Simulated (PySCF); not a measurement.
Molecule: SMILES CP(C)(C)=O, C3H9OP.

Atom-mapped SMILES (the numbers label the heavy atoms): `[CH3:1][P:2]([CH3:3])([CH3:4])=[O:5]`. Hydrogens are named by the atom that carries them.

Spin–spin couplings on one PBE0-D3(BJ)/def2-SVP geometry, PySCF 2.14, gas phase, non-relativistic, equivalent pairs averaged (spin–dipole term only in couplings to heteroatoms); isotopes ³¹P, ¹H; basis pcJ-1.

Reference values (Hz): ²J(P2,H(C1)) = -13.4 (measured; solution; Edward Joseph Lukosius, Part I. Spectroscopic Studies of Four- and Five-Coordinate Transition Metal Complexes with Tertiary Phosphorus Ligands; Part II. Reactions of Some Cyanophosphines with Diborane).

Q: How do the couplings (Hz) change with the functional? Times are CPU seconds on 1 thread of an Intel Xeon Platinum 8488C, shared host.

A: 
| functional | functions | ²J(P2,H(C1)) | abs. error | core-s |
| --- | --- | --- | --- | --- |
| HF | 229 | -36.6 | 23.2 | 22 |
| LDA | 229 | -3.2 | 10.2 | 18 |
| PBE | 229 | -6.1 | 7.3 | 24 |
| KT2 | 229 | -8.9 | 4.5 | 25 |
| PBE0 | 229 | -11.0 | 2.4 | 29 |
| B97-2 | 229 | -9.3 | 4.1 | 29 |

Errors compare magnitudes, without vibrational corrections. Closest: PBE0; furthest: HF.
